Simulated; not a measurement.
Data sheet: PtS (DFT)

PtS:
```yaml
crystal:
  lattice:
    - [3.47541, 0.00000, 0.00000]
    - [0.00000, 3.47541, 0.00000]
    - [0.00000, 0.00000, 6.06679]
  atoms:
    - { symbol: Pt, position: [0.50000, 0.00000, 0.50000] }
    - { symbol: Pt, position: [0.00000, 0.50000, 0.00000] }
    - { symbol: S, position: [0.00000, 0.00000, 0.75000] }
    - { symbol: S, position: [0.00000, 0.00000, 0.25000] }
```

Space group P4_2/mmc (No. 131); conventional cell a = b = 3.475 Å, c = 6.067 Å, α = β = γ = 90.00°.

Method: PBEsol in a plane-wave PAW code. Geometry: relaxed at this level of theory. Other levels are named where they apply.

### Cell and energy

```yaml
volume_per_atom: 18.32 Å³
density: 10.29 g/cm³
Formation energy from the elements (no fitted shifts): -45 kJ/mol of atoms
```

### Electronic structure

```yaml
band_gap: 0.52 eV (direct)
valence_band_maximum: at M
conduction_band_minimum: at M
electron_effective_mass: 0.82, 1.4, 1.4 mₑ (principal values)
Electron effective mass with spin–orbit coupling: 1.2, 1.7, 1.7 mₑ (principal values)
Hole effective mass with spin–orbit coupling: 0.19, 0.19, 4.2 mₑ (principal values)
HSE06 gap on the PBEsol cell: 1.85 eV
Gap with spin–orbit coupling: 0.45 eV
```

### Mechanics

```yaml
Bulk modulus (Birch–Murnaghan fit): 137 GPa
Pressure derivative B′: 3.9
Elastic constants (relaxed ions, GPa): C11 = 211, C12 = 65.7, C13 = 139, C33 = 326, C44 = 28.4, C66 = 12.2
mechanical_stability: stable (all eigenvalues of C positive)
hill_bulk_and_shear_moduli: 149 and 33.9 GPa
Young's modulus: 94.7 GPa
Poisson's ratio: 0.39
debye_temperature_from_the_elastic_constants: 232 K
```

### Dielectric response

```yaml
Electronic dielectric constant ε∞ (DFPT): 12.9 (xx = yy), 19.2 (zz)
Static dielectric constant ε0 (ions relaxed, cell fixed): 14.3 (xx = yy), 19.4 (zz)
Born charges (a third of the trace): Pt -0.77, S +0.77 e
```

### Phonons

```yaml
Highest zone-centre frequency (without LO–TO term): 476 cm⁻¹
zone_centre_stability: no imaginary mode at Γ
dynamical_stability_on_the_path: stable (no imaginary branch)
zero_point_energy: 46.4 meV/atom
Vibrational entropy at 300 K: 28.2 J/(K·mol of atoms)
```

Measured values beside these (the calculation is for a static lattice, so differences also hold thermal and zero-point effects unless the basis says static lattice):

```tsv
quantity	measured	PBEsol	basis and source
gap (eV)	0.80	0.52 (0.45 with spin–orbit coupling); HSE06 1.85	room temperature; as given in M. J. van Setten, M. Giantomassi, X. Gonze et al., Physical review. B. (2017), arXiv:1709.07349
```

The first step of the workflow began from a Materials Project structure, measured or hypothetical; the Crystallography Open Database files this formula in space group No. 131, but the cells were not matched. Whether it is the stable phase at ambient conditions was not checked. Symmetry was held in the PBEsol relaxation. No spin polarisation was allowed. The references are the lowest solids computed at this level, not always the standard phases. Scalar-relativistic: spin–orbit coupling is off unless named, which matters more the heavier the elements.

Potentials: the later of the program's two PAW sets.
